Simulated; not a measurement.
# AlH3O (singlet): CAM-B3LYP, wB97M-V over a scan of the distance Al1–O2, cc-pVDZ

Aim: run AlH3O (singlet) with these functionals over a scan of the distance Al1–O2, and hold them against the top wave-function level at the same points.

The runs use an electronic-structure code, Gaussian basis; cc-pVDZ, all electrons in the functionals.

Plan: CAM-B3LYP, wB97M-V, at 1.304 Å; 1.515 Å; 1.656 Å; 1.829 Å; 2.045 Å; 2.317 Å; 2.669 Å; 3.034 Å; 3.590 Å; 4.555 Å; 5.618 Å.

23 further runs of the same task are left out: 2 for a mislabelled method, 10 for a known fault of the program, 7 that didn't finish, 4 set aside as unsound or not needed.

## 1. The geometry

The geometry derives from a PBE0/def2-TZVP stationary point (not a proven minimum). One bond is set to the value named and the two fragments are kept rigid.

5 atoms, charge 0, spin multiplicity 1.

Atoms are counted from 1 here; the program's logs count them from 0.

Bond lengths: Al1–O2 1.656 Å, Al1–H3 1.581 Å, Al1–H4 1.581 Å, O2–H5 0.944 Å. Angles: O2–Al1–H3 118.7°, O2–Al1–H4 118.7°, H3–Al1–H4 122.6°, Al1–O2–H5 180.0°.

Geometry (Å):

```xyz
5
charge 0, multiplicity 1
Al    0.0000    0.0000    0.5996
O     0.0000    0.0000   -1.0564
H     0.0000    1.3868    1.3596
H     0.0000   -1.3868    1.3596
H     0.0000    0.0000   -2.0006
```

No dispersion term is added; wB97M-V holds VV10 nonlocal correlation.

The geometry shown and the zero of energy belong to the point 1.656 Å. The yardstick, RCCSDT(Q), and other wave-function levels (R restricted, U unrestricted, valence and pair active spaces) come from earlier runs.

## 2. CAM-B3LYP, 1.304 Å

File in.yaml:

```yaml
crystal:
  periodic: [false, false, false]
  atoms:
    - {symbol: Al, position_ang: [0.000000, 0.000000, 0.469456]}
    - {symbol: O, position_ang: [0.000000, 0.000000, -0.834544]}
    - {symbol: H, position_ang: [0.000000, 1.386849, 1.229467]}
    - {symbol: H, position_ang: [0.000000, -1.386849, 1.229467]}
    - {symbol: H, position_ang: [0.000000, 0.000000, -1.778769]}
basis:
  gaussian: {orbitals: cc-pVDZ}
hamiltonian: {xc: {name: CAM-B3LYP}}
```

Started as:

```sh
$ dft run in.yaml --threads 1 --pin off --events-out ev --progress --plain --max-ram 2393MiB
```

Log (excerpt; [...] marks lines left out):

```text
Functional definition: CAM-B3LYP
  name "CAM-B3LYP"
  cite "Yanai, Tew & Handy, Chem. Phys. Lett. 393, 51 (2004) doi:10.1016/j.cplett.2004.06.011"
  cite "Iikura, Tsuneda, Yanai & Hirao, J. Chem. Phys. 115, 3540 (2001) doi:10.1063/1.1383587"
  cite "Becke, Phys. Rev. A 38, 3098 (1988) doi:10.1103/PhysRevA.38.3098"
  cite "Lee, Yang & Parr, Phys. Rev. B 37, 785 (1988) doi:10.1103/PhysRevB.37.785"
  cite "Vosko, Wilk & Nusair, Can. J. Phys. 58, 1200 (1980) doi:10.1139/p80-159"
[...]
  # Exact exchange under (alpha + beta erf(omega r))/r, Becke's under what is left of 1/r.
[...]
440 factors; integrals over basis functions are off by at most 1.3e-3 eV
168 factors; integrals over basis functions are off by at most 1.5e-5 eV
[...]
mean field -8688.41939059 eV, -319.2935233819 hartree, gradient 1.3e-5 eV, S^2 0.000000; 0 other end points of the search recorded, 0 dependent functions left out
reference -8688.41949578 eV, -319.2935272476 hartree; 12, 12 occupied and 35, 35 virtual orbitals, 440 factors
Total energy: -8688.41949578 eV, -319.2935272476 hartree
```

Run time: 0.66 s. Hardware: 1 thread of Arm Neoverse V2, shared host.

## 3. CAM-B3LYP, 1.515 Å

File in.yaml:

```yaml
crystal:
  periodic: [false, false, false]
  atoms:
    - {symbol: Al, position_ang: [0.000000, 0.000000, 0.547460]}
    - {symbol: O, position_ang: [0.000000, 0.000000, -0.967540]}
    - {symbol: H, position_ang: [0.000000, 1.386849, 1.307471]}
    - {symbol: H, position_ang: [0.000000, -1.386849, 1.307471]}
    - {symbol: H, position_ang: [0.000000, 0.000000, -1.911765]}
basis:
  gaussian: {orbitals: cc-pVDZ}
hamiltonian: {xc: {name: CAM-B3LYP}}
```

The command is unchanged.

Log (excerpt; [...] marks lines left out):

```text
Functional definition: CAM-B3LYP
  name "CAM-B3LYP"
  cite "Yanai, Tew & Handy, Chem. Phys. Lett. 393, 51 (2004) doi:10.1016/j.cplett.2004.06.011"
  cite "Iikura, Tsuneda, Yanai & Hirao, J. Chem. Phys. 115, 3540 (2001) doi:10.1063/1.1383587"
  cite "Becke, Phys. Rev. A 38, 3098 (1988) doi:10.1103/PhysRevA.38.3098"
  cite "Lee, Yang & Parr, Phys. Rev. B 37, 785 (1988) doi:10.1103/PhysRevB.37.785"
[...]
437 factors; integrals over basis functions are off by at most 1.4e-3 eV
168 factors; integrals over basis functions are off by at most 1.2e-5 eV
[...]
mean field -8692.25614146 eV, -319.4345213760 hartree, gradient 1.9e-5 eV, S^2 0.000000; 0 other end points of the search recorded, 0 dependent functions left out
reference -8692.25624775 eV, -319.4345252819 hartree; 12, 12 occupied and 35, 35 virtual orbitals, 437 factors
Total energy: -8692.25624775 eV, -319.4345252819 hartree
```

It took 0.69 s on 1 thread of Arm Neoverse V2, shared host.

## 4. CAM-B3LYP, 1.656 Å

File in.yaml:

```yaml
crystal:
  periodic: [false, false, false]
  atoms:
    - {symbol: Al, position_ang: [0.000000, 0.000000, 0.599556]}
    - {symbol: O, position_ang: [0.000000, 0.000000, -1.056365]}
    - {symbol: H, position_ang: [0.000000, 1.386849, 1.359567]}
    - {symbol: H, position_ang: [0.000000, -1.386849, 1.359567]}
    - {symbol: H, position_ang: [0.000000, 0.000000, -2.000590]}
basis:
  gaussian: {orbitals: cc-pVDZ}
hamiltonian: {xc: {name: CAM-B3LYP}}
```

Launched as before.

Log (excerpt; [...] marks lines left out):

```text
Functional definition: CAM-B3LYP
  name "CAM-B3LYP"
  cite "Yanai, Tew & Handy, Chem. Phys. Lett. 393, 51 (2004) doi:10.1016/j.cplett.2004.06.011"
  cite "Iikura, Tsuneda, Yanai & Hirao, J. Chem. Phys. 115, 3540 (2001) doi:10.1063/1.1383587"
  cite "Becke, Phys. Rev. A 38, 3098 (1988) doi:10.1103/PhysRevA.38.3098"
  cite "Lee, Yang & Parr, Phys. Rev. B 37, 785 (1988) doi:10.1103/PhysRevB.37.785"
[...]
437 factors; integrals over basis functions are off by at most 1.4e-3 eV
168 factors; integrals over basis functions are off by at most 1.2e-5 eV
[...]
mean field -8692.82713365 eV, -319.4555049518 hartree, gradient 4.7e-5 eV, S^2 0.000000; 0 other end points of the search recorded, 0 dependent functions left out
reference -8692.82724067 eV, -319.4555088848 hartree; 12, 12 occupied and 35, 35 virtual orbitals, 437 factors
Total energy: -8692.82724067 eV, -319.4555088848 hartree
```

It took 0.66 s on 1 thread of Arm Neoverse V2, shared host.

## 5. CAM-B3LYP, 1.829 Å

File in.yaml:

```yaml
crystal:
  periodic: [false, false, false]
  atoms:
    - {symbol: Al, position_ang: [0.000000, 0.000000, 0.663541]}
    - {symbol: O, position_ang: [0.000000, 0.000000, -1.165459]}
    - {symbol: H, position_ang: [0.000000, 1.386849, 1.423552]}
    - {symbol: H, position_ang: [0.000000, -1.386849, 1.423552]}
    - {symbol: H, position_ang: [0.000000, 0.000000, -2.109684]}
basis:
  gaussian: {orbitals: cc-pVDZ}
hamiltonian: {xc: {name: CAM-B3LYP}}
```

Launched as before.

Log (excerpt; [...] marks lines left out):

```text
Functional definition: CAM-B3LYP
  name "CAM-B3LYP"
  cite "Yanai, Tew & Handy, Chem. Phys. Lett. 393, 51 (2004) doi:10.1016/j.cplett.2004.06.011"
  cite "Iikura, Tsuneda, Yanai & Hirao, J. Chem. Phys. 115, 3540 (2001) doi:10.1063/1.1383587"
  cite "Becke, Phys. Rev. A 38, 3098 (1988) doi:10.1103/PhysRevA.38.3098"
  cite "Lee, Yang & Parr, Phys. Rev. B 37, 785 (1988) doi:10.1103/PhysRevB.37.785"
[...]
437 factors; integrals over basis functions are off by at most 1.4e-3 eV
168 factors; integrals over basis functions are off by at most 1.2e-5 eV
[...]
mean field -8692.57379677 eV, -319.4461949931 hartree, gradient 1.5e-5 eV, S^2 0.000000; 0 other end points of the search recorded, 0 dependent functions left out
reference -8692.57390448 eV, -319.4461989514 hartree; 12, 12 occupied and 35, 35 virtual orbitals, 437 factors
Total energy: -8692.57390448 eV, -319.4461989514 hartree
```

Run time: 0.69 s. Hardware: 1 thread of Arm Neoverse V2, shared host.

From 1.656 Å: +24.4 kJ/mol.

## 6. CAM-B3LYP, 2.045 Å

File in.yaml:

```yaml
crystal:
  periodic: [false, false, false]
  atoms:
    - {symbol: Al, position_ang: [0.000000, 0.000000, 0.743394]}
    - {symbol: O, position_ang: [0.000000, 0.000000, -1.301606]}
    - {symbol: H, position_ang: [0.000000, 1.386849, 1.503405]}
    - {symbol: H, position_ang: [0.000000, -1.386849, 1.503405]}
    - {symbol: H, position_ang: [0.000000, 0.000000, -2.245831]}
basis:
  gaussian: {orbitals: cc-pVDZ}
hamiltonian: {xc: {name: CAM-B3LYP}}
```

Launched as before.

Log (excerpt; [...] marks lines left out):

```text
Functional definition: CAM-B3LYP
  name "CAM-B3LYP"
  cite "Yanai, Tew & Handy, Chem. Phys. Lett. 393, 51 (2004) doi:10.1016/j.cplett.2004.06.011"
  cite "Iikura, Tsuneda, Yanai & Hirao, J. Chem. Phys. 115, 3540 (2001) doi:10.1063/1.1383587"
  cite "Becke, Phys. Rev. A 38, 3098 (1988) doi:10.1103/PhysRevA.38.3098"
  cite "Lee, Yang & Parr, Phys. Rev. B 37, 785 (1988) doi:10.1103/PhysRevB.37.785"
[...]
437 factors; integrals over basis functions are off by at most 1.4e-3 eV
168 factors; integrals over basis functions are off by at most 1.2e-5 eV
[...]
mean field -8691.63252645 eV, -319.4116039471 hartree, gradient 5.3e-5 eV, S^2 0.000000; 0 other end points of the search recorded, 0 dependent functions left out
reference -8691.63263494 eV, -319.4116079338 hartree; 12, 12 occupied and 35, 35 virtual orbitals, 437 factors
Total energy: -8691.63263494 eV, -319.4116079338 hartree
```

Run time: 0.66 s. Hardware: 1 thread of Arm Neoverse V2, shared host.

From 1.656 Å: +115.3 kJ/mol.

## 7. CAM-B3LYP, 2.317 Å

File in.yaml:

```yaml
crystal:
  periodic: [false, false, false]
  atoms:
    - {symbol: Al, position_ang: [0.000000, 0.000000, 0.843948]}
    - {symbol: O, position_ang: [0.000000, 0.000000, -1.473052]}
    - {symbol: H, position_ang: [0.000000, 1.386849, 1.603959]}
    - {symbol: H, position_ang: [0.000000, -1.386849, 1.603959]}
    - {symbol: H, position_ang: [0.000000, 0.000000, -2.417277]}
basis:
  gaussian: {orbitals: cc-pVDZ}
hamiltonian: {xc: {name: CAM-B3LYP}}
```

The command is unchanged.

Log (excerpt; [...] marks lines left out):

```text
Functional definition: CAM-B3LYP
  name "CAM-B3LYP"
  cite "Yanai, Tew & Handy, Chem. Phys. Lett. 393, 51 (2004) doi:10.1016/j.cplett.2004.06.011"
  cite "Iikura, Tsuneda, Yanai & Hirao, J. Chem. Phys. 115, 3540 (2001) doi:10.1063/1.1383587"
  cite "Becke, Phys. Rev. A 38, 3098 (1988) doi:10.1103/PhysRevA.38.3098"
  cite "Lee, Yang & Parr, Phys. Rev. B 37, 785 (1988) doi:10.1103/PhysRevB.37.785"
[...]
440 factors; integrals over basis functions are off by at most 9.9e-4 eV
168 factors; integrals over basis functions are off by at most 1.3e-5 eV
[...]
mean field -8690.20593589 eV, -319.3591777108 hartree, gradient 4.9e-5 eV, S^2 0.000000; 0 other end points of the search recorded, 0 dependent functions left out
reference -8690.20604548 eV, -319.3591817383 hartree; 12, 12 occupied and 35, 35 virtual orbitals, 440 factors
Total energy: -8690.20604548 eV, -319.3591817383 hartree
```

Wall time 0.66 s (1 thread of Arm Neoverse V2, shared host).

From 1.656 Å: +252.9 kJ/mol.

## 8. CAM-B3LYP, 2.669 Å

File in.yaml:

```yaml
crystal:
  periodic: [false, false, false]
  atoms:
    - {symbol: Al, position_ang: [0.000000, 0.000000, 0.974078]}
    - {symbol: O, position_ang: [0.000000, 0.000000, -1.694922]}
    - {symbol: H, position_ang: [0.000000, 1.386849, 1.734089]}
    - {symbol: H, position_ang: [0.000000, -1.386849, 1.734089]}
    - {symbol: H, position_ang: [0.000000, 0.000000, -2.639147]}
basis:
  gaussian: {orbitals: cc-pVDZ}
magnetization: {spin_polarized: true, initial_magnetization: 0}
hamiltonian: {xc: {name: CAM-B3LYP}}
```

The command is unchanged.

Log (excerpt; [...] marks lines left out):

```text
Functional definition: CAM-B3LYP
  name "CAM-B3LYP"
  cite "Yanai, Tew & Handy, Chem. Phys. Lett. 393, 51 (2004) doi:10.1016/j.cplett.2004.06.011"
  cite "Iikura, Tsuneda, Yanai & Hirao, J. Chem. Phys. 115, 3540 (2001) doi:10.1063/1.1383587"
  cite "Becke, Phys. Rev. A 38, 3098 (1988) doi:10.1103/PhysRevA.38.3098"
  cite "Lee, Yang & Parr, Phys. Rev. B 37, 785 (1988) doi:10.1103/PhysRevB.37.785"
[...]
439 factors; integrals over basis functions are off by at most 1.0e-3 eV
168 factors; integrals over basis functions are off by at most 1.3e-5 eV
[...]
mean field -8688.50935642 eV, -319.2968295654 hartree, gradient 2.3e-5 eV, S^2 0.000000; 2 other end points of the search recorded, 0 dependent functions left out
reference -8688.50946821 eV, -319.2968336736 hartree; 12, 12 occupied and 35, 35 virtual orbitals, 439 factors
Total energy: -8688.50946821 eV, -319.2968336736 hartree
```

Run time: 1.6 s. Hardware: 1 thread of Arm Neoverse V2, shared host.

From the report: ⟨S²⟩ of the determinant 0.000 (pure singlet: 0.00).

From 1.656 Å: +416.6 kJ/mol.

## 9. CAM-B3LYP, 3.034 Å

File in.yaml:

```yaml
crystal:
  periodic: [false, false, false]
  atoms:
    - {symbol: Al, position_ang: [0.000000, 0.000000, 1.109014]}
    - {symbol: O, position_ang: [0.000000, 0.000000, -1.924986]}
    - {symbol: H, position_ang: [0.000000, 1.386849, 1.869025]}
    - {symbol: H, position_ang: [0.000000, -1.386849, 1.869025]}
    - {symbol: H, position_ang: [0.000000, 0.000000, -2.869211]}
basis:
  gaussian: {orbitals: cc-pVDZ}
magnetization: {spin_polarized: true, initial_magnetization: 0}
hamiltonian: {xc: {name: CAM-B3LYP}}
```

Same command.

Log (excerpt; [...] marks lines left out):

```text
Functional definition: CAM-B3LYP
  name "CAM-B3LYP"
  cite "Yanai, Tew & Handy, Chem. Phys. Lett. 393, 51 (2004) doi:10.1016/j.cplett.2004.06.011"
  cite "Iikura, Tsuneda, Yanai & Hirao, J. Chem. Phys. 115, 3540 (2001) doi:10.1063/1.1383587"
  cite "Becke, Phys. Rev. A 38, 3098 (1988) doi:10.1103/PhysRevA.38.3098"
  cite "Lee, Yang & Parr, Phys. Rev. B 37, 785 (1988) doi:10.1103/PhysRevB.37.785"
[...]
439 factors; integrals over basis functions are off by at most 1.0e-3 eV
168 factors; integrals over basis functions are off by at most 1.5e-5 eV
[...]
mean field -8687.46675986 eV, -319.2585148482 hartree, gradient 3.7e-6 eV, S^2 0.768868; 12 other end points of the search recorded, 0 dependent functions left out
reference -8687.46687569 eV, -319.2585191051 hartree; 12, 12 occupied and 35, 35 virtual orbitals, 439 factors
Total energy: -8687.46687569 eV, -319.2585191051 hartree
```

It took 11 s on 1 thread of Arm Neoverse V2, shared host.

From the report: ⟨S²⟩ of the determinant 0.769 (pure singlet: 0.00). The determinant is far from a pure spin state, so its energy mixes those of several spin states (harmless only where they are near-degenerate, as at dissociation).

From 1.656 Å: +517.2 kJ/mol.

## 10. CAM-B3LYP, 3.590 Å

File in.yaml:

```yaml
crystal:
  periodic: [false, false, false]
  atoms:
    - {symbol: Al, position_ang: [0.000000, 0.000000, 1.314559]}
    - {symbol: O, position_ang: [0.000000, 0.000000, -2.275441]}
    - {symbol: H, position_ang: [0.000000, 1.386849, 2.074570]}
    - {symbol: H, position_ang: [0.000000, -1.386849, 2.074570]}
    - {symbol: H, position_ang: [0.000000, 0.000000, -3.219666]}
basis:
  gaussian: {orbitals: cc-pVDZ}
magnetization: {spin_polarized: true, initial_magnetization: 0}
hamiltonian: {xc: {name: CAM-B3LYP}}
```

Same command.

Log (excerpt; [...] marks lines left out):

```text
Functional definition: CAM-B3LYP
  name "CAM-B3LYP"
  cite "Yanai, Tew & Handy, Chem. Phys. Lett. 393, 51 (2004) doi:10.1016/j.cplett.2004.06.011"
  cite "Iikura, Tsuneda, Yanai & Hirao, J. Chem. Phys. 115, 3540 (2001) doi:10.1063/1.1383587"
  cite "Becke, Phys. Rev. A 38, 3098 (1988) doi:10.1103/PhysRevA.38.3098"
  cite "Lee, Yang & Parr, Phys. Rev. B 37, 785 (1988) doi:10.1103/PhysRevB.37.785"
[...]
441 factors; integrals over basis functions are off by at most 1.0e-3 eV
168 factors; integrals over basis functions are off by at most 2.2e-5 eV
[...]
mean field -8687.47124914 eV, -319.2586798262 hartree, gradient 1.9e-6 eV, S^2 1.003533; 12 other end points of the search recorded, 0 dependent functions left out
reference -8687.47136525 eV, -319.2586840934 hartree; 12, 12 occupied and 35, 35 virtual orbitals, 441 factors
Total energy: -8687.47136525 eV, -319.2586840934 hartree
```

Run time: 18 s. Hardware: 1 thread of Arm Neoverse V2, shared host.

From the report: ⟨S²⟩ of the determinant 1.004 (pure singlet: 0.00). The determinant is far from a pure spin state, so its energy mixes those of several spin states (harmless only where they are near-degenerate, as at dissociation).

From 1.656 Å: +516.8 kJ/mol.

## 11. CAM-B3LYP, 4.555 Å

File in.yaml:

```yaml
crystal:
  periodic: [false, false, false]
  atoms:
    - {symbol: Al, position_ang: [0.000000, 0.000000, 1.671307]}
    - {symbol: O, position_ang: [0.000000, 0.000000, -2.883693]}
    - {symbol: H, position_ang: [0.000000, 1.386849, 2.431318]}
    - {symbol: H, position_ang: [0.000000, -1.386849, 2.431318]}
    - {symbol: H, position_ang: [0.000000, 0.000000, -3.827918]}
basis:
  gaussian: {orbitals: cc-pVDZ}
magnetization: {spin_polarized: true, initial_magnetization: 0}
hamiltonian: {xc: {name: CAM-B3LYP}}
```

Launched as before.

Log (excerpt; [...] marks lines left out):

```text
Functional definition: CAM-B3LYP
  name "CAM-B3LYP"
  cite "Yanai, Tew & Handy, Chem. Phys. Lett. 393, 51 (2004) doi:10.1016/j.cplett.2004.06.011"
  cite "Iikura, Tsuneda, Yanai & Hirao, J. Chem. Phys. 115, 3540 (2001) doi:10.1063/1.1383587"
  cite "Becke, Phys. Rev. A 38, 3098 (1988) doi:10.1103/PhysRevA.38.3098"
  cite "Lee, Yang & Parr, Phys. Rev. B 37, 785 (1988) doi:10.1103/PhysRevB.37.785"
[...]
441 factors; integrals over basis functions are off by at most 1.0e-3 eV
168 factors; integrals over basis functions are off by at most 2.3e-5 eV
[...]
mean field -8687.46555275 eV, -319.2584704880 hartree, gradient 3.1e-6 eV, S^2 1.003478; 8 other end points of the search recorded, 0 dependent functions left out
reference -8687.46568062 eV, -319.2584751872 hartree; 12, 12 occupied and 35, 35 virtual orbitals, 441 factors
Total energy: -8687.46568062 eV, -319.2584751872 hartree
```

Wall time 13 s (1 thread of Arm Neoverse V2, shared host).

From the report: ⟨S²⟩ of the determinant 1.003 (pure singlet: 0.00). The determinant is far from a pure spin state, so its energy mixes those of several spin states (harmless only where they are near-degenerate, as at dissociation).

From 1.656 Å: +517.3 kJ/mol.

## 12. CAM-B3LYP, 5.618 Å

File in.yaml:

```yaml
crystal:
  periodic: [false, false, false]
  atoms:
    - {symbol: Al, position_ang: [0.000000, 0.000000, 2.064284]}
    - {symbol: O, position_ang: [0.000000, 0.000000, -3.553716]}
    - {symbol: H, position_ang: [0.000000, 1.386849, 2.824295]}
    - {symbol: H, position_ang: [0.000000, -1.386849, 2.824295]}
    - {symbol: H, position_ang: [0.000000, 0.000000, -4.497941]}
basis:
  gaussian: {orbitals: cc-pVDZ}
magnetization: {spin_polarized: true, initial_magnetization: 0}
hamiltonian: {xc: {name: CAM-B3LYP}}
```

Launched as before.

Log (excerpt; [...] marks lines left out):

```text
Functional definition: CAM-B3LYP
  name "CAM-B3LYP"
  cite "Yanai, Tew & Handy, Chem. Phys. Lett. 393, 51 (2004) doi:10.1016/j.cplett.2004.06.011"
  cite "Iikura, Tsuneda, Yanai & Hirao, J. Chem. Phys. 115, 3540 (2001) doi:10.1063/1.1383587"
  cite "Becke, Phys. Rev. A 38, 3098 (1988) doi:10.1103/PhysRevA.38.3098"
  cite "Lee, Yang & Parr, Phys. Rev. B 37, 785 (1988) doi:10.1103/PhysRevB.37.785"
[...]
441 factors; integrals over basis functions are off by at most 1.0e-3 eV
168 factors; integrals over basis functions are off by at most 2.5e-5 eV
[...]
mean field -8687.45698681 eV, -319.2581556954 hartree, gradient 4.9e-6 eV, S^2 1.003478; 7 other end points of the search recorded, 0 dependent functions left out
reference -8687.45711674 eV, -319.2581604704 hartree; 12, 12 occupied and 35, 35 virtual orbitals, 441 factors
Total energy: -8687.45711674 eV, -319.2581604704 hartree
```

It took 11 s on 1 thread of Arm Neoverse V2, shared host.

From the report: ⟨S²⟩ of the determinant 1.003 (pure singlet: 0.00). The determinant is far from a pure spin state, so its energy mixes those of several spin states (harmless only where they are near-degenerate, as at dissociation).

From 1.656 Å: +518.1 kJ/mol.

## 13. wB97M-V, 1.304 Å

File in.yaml:

```yaml
crystal:
  periodic: [false, false, false]
  atoms:
    - {symbol: Al, position_ang: [0.000000, 0.000000, 0.469456]}
    - {symbol: O, position_ang: [0.000000, 0.000000, -0.834544]}
    - {symbol: H, position_ang: [0.000000, 1.386849, 1.229467]}
    - {symbol: H, position_ang: [0.000000, -1.386849, 1.229467]}
    - {symbol: H, position_ang: [0.000000, 0.000000, -1.778769]}
basis:
  gaussian: {orbitals: cc-pVDZ}
hamiltonian: {xc: {name: wB97M-V}}
output: {orbitals: {seedname: orbitals}}
```

The command is unchanged.

Log (excerpt; [...] marks lines left out):

```text
Functional definition: wB97M-V
  name "wB97M-V"
  cite "Mardirossian & Head-Gordon, J. Chem. Phys. 144, 214110 (2016) doi:10.1063/1.4952647"
  cite "Becke, J. Chem. Phys. 107, 8554 (1997) doi:10.1063/1.475007"
  cite "Vydrov & Van Voorhis, J. Chem. Phys. 133, 244103 (2010) doi:10.1063/1.3521275"
  # Of w^i u^j: cxij and so on, Table III.
[...]
  gx(w, u) = 1 - cx + cx01*u + cx10*w
[...]
440 factors; integrals over basis functions are off by at most 1.3e-3 eV
151 factors; integrals over basis functions are off by at most 1.1e-5 eV
[...]
mean field -8687.61865070 eV, -319.2640967339 hartree, gradient 2.8e-5 eV, S^2 0.000000; 0 other end points of the search recorded, 0 dependent functions left out
reference -8687.61869581 eV, -319.2640983915 hartree; 12, 12 occupied and 35, 35 virtual orbitals, 440 factors
Total energy: -8687.61869581 eV, -319.2640983915 hartree
```

Run time: 2.6 s. Hardware: 1 thread of Arm Neoverse V2, shared host.

(Part 1 of 2 ends here.)
